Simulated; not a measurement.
## Where PBE misses the bulk modulus: 12 values for a set of hcp solids

PBE was set against 12 reference values (hcp Cd, hcp Co, hcp Hf, hcp Mg, hcp Os, hcp Re, hcp Ru, hcp Tc, hcp Ti, hcp Tl, hcp Y, hcp Zn), measured values corrected to a static lattice. Its mean error is -6.4 % and its mean absolute error 8.8 % (median 4.9 %); 8 of 12 lie within 10 %, and the value is below the reference in 10 of 12 cases.

All rows, largest deviation first (by %; values in GPa; a dash: no usable value at that level):

```tsv
solid	reference	PBE	PBE error (%)	r²SCAN	PBEsol	LDA
hcp Tl	37.4	26.2	-30	31.5	36.0	42.5
hcp Cd	53.8§ (50.7–53.8)	38.4	-29	43.9	54.4	63.3
hcp Co	193	215	+11.5	224	242	273
hcp Zn	69.7 (64.7–69.7)	62.5	-10.4	75.6	81.8	92.4
hcp Mg	38.6†	36.0	-6.7	39.6	37.3	39.7
hcp Os	425	397	-6.5	427	431	448
hcp Ti	108	112	+3.3	117	119	127
hcp Hf	110	107	-2.4	110	113	120
hcp Y	41.7 (37.3–41.7)	40.8	-2.1	40.6	42.3	44.2
hcp Ru	318 (318–336)	311	-2.0	337	346	366
hcp Re	369	364	-1.3	388	391	405
hcp Tc	303	300	-1.2	320	327	343
```

All these references are brought to a static lattice.

Spin–orbit coupling is left out, also for the solids with elements from indium on (hcp Hf, hcp Os, hcp Re, hcp Tl); its size isn't shown.

† marks references with one source in our tables, § those from which a value of another source on file, of any temperature and not printed here, differs by over 15 %; either can be at fault.

Brackets give the range of the sources taken for a reference, where it is wide; it can hold other temperatures.

Differences are worked out from unrounded values.

Programs: an electronic-structure code.

The program's runs of these crystals have no spin polarisation, but for hcp Co. Meta-GGA and hybrid levels favour moments, which can bear on hcp Co, hcp Ti, hcp Y.

Density-functional runs with spin start from parallel moments for hcp Co.

Each level is taken at its own relaxed cell. For hcp Tl, PBE's cell is over a tenth larger than the published one, though still hcp; so overexpanded a cell goes with too low a bulk modulus. The program's density-functional and Hartree–Fock values are scalar-relativistic unless marked +SOC, with PAW data made under PBE.

Not in this set, of the hcp solids with a reference value in our tables and a result at some level: 3 for sources at odds; 1 for a reference at room or unstated temperature. These can be a level's best or worst cases. Solids held back whole aren't counted. Layered and molecular crystals are counted apart. The metals Ce to Yb are counted apart.

References as tabulated in doi:10.1021/acs.jctc.3c00612; Lejaeghere et al. (2013), arXiv:1204.2733.
